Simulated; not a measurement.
## Property card for NbB2

NbB2:
```yaml
crystal:
  lattice:
    - [3.07290, 0.00000, 0.00000]
    - [-1.53645, 2.66121, 0.00000]
    - [0.00000, 0.00000, 3.27854]
  atoms:
    - { symbol: Nb, position: [0.00000, 0.00000, 0.00000] }
    - { symbol: B, position: [0.33333, 0.66667, 0.50000] }
    - { symbol: B, position: [0.66667, 0.33333, 0.50000] }
```

Space group P6/mmm (No. 191); conventional cell a = b = 3.0729 Å, c = 3.2785 Å, α = β = 90.00°, γ = 120.00°.

Method: plane-wave PAW LDA. Structure relaxed to zero pressure with the same functional. Other levels are named where they apply.

Cell and energy:

| Quantity | Value |
|---|---|
| Volume per atom | 8.94 Å³ |
| Density | 7.09 g/cm³ |
| Formation energy from the elements (no fitted shifts) | -0.78 eV/atom |

Electronic structure:

| Property | Result |
|---|---|
| Electronic character | metallic (no gap) |
| Density of states at the Fermi level | 0.33 states/eV per atom (mean over ±0.08 eV) |

Mechanics:

| Quantity | Value |
|---|---|
| Bulk modulus (Birch–Murnaghan fit) | 313 GPa |
| Pressure derivative B′ | 4.0 |
| Elastic constants (relaxed ions, GPa) | C11 = 641, C12 = 123, C13 = 206, C33 = 476, C44 = 246 |
| Mechanical stability | stable (all eigenvalues of C positive) |
| Hill bulk and shear moduli | 314 and 226 GPa |
| Young's modulus | 547 GPa |
| Poisson's ratio | 0.21 |
| Debye temperature from the elastic constants | 896 K |

Phonons:

| Quantity | Result |
|---|---|
| Highest zone-centre frequency | 815 cm⁻¹ |
| Zone-centre stability | no imaginary mode at Γ |

Measured values beside these (the calculation is for a static lattice, so differences also hold thermal and zero-point effects unless the basis says static lattice):

| quantity | measured | LDA | basis and source |
|---|---|---|---|
| ΔH_f (eV/atom) | -0.62 | -0.78 | room temperature; 298 K; as given in Amanda Wang, Ryan Kingsbury, Matthew McDermott et al., Scientific Reports (2021), doi:10.1038/s41598-021-94550-5 |

The workflow started from a Materials Project entry (that database holds measured and hypothetical structures alike); the Crystallography Open Database files this formula in space group No. 191, but the cells were not matched. Its standing as an ambient phase is unchecked. The cell was relaxed with LDA under the symmetry of its start. No spin polarisation was allowed. As this level gives no gap, shear constants depend on the k-mesh and smearing (Fermi–Dirac, 0.1 eV here). As this level gives no gap, phonon frequencies hold no LO–TO term and depend on the k-mesh and smearing (Fermi–Dirac, 0.1 eV here). The references are the lowest solids computed at this level, not always the standard phases. Spin–orbit coupling is left out wherever it is not named.

Potentials: the later of the program's two PAW sets.
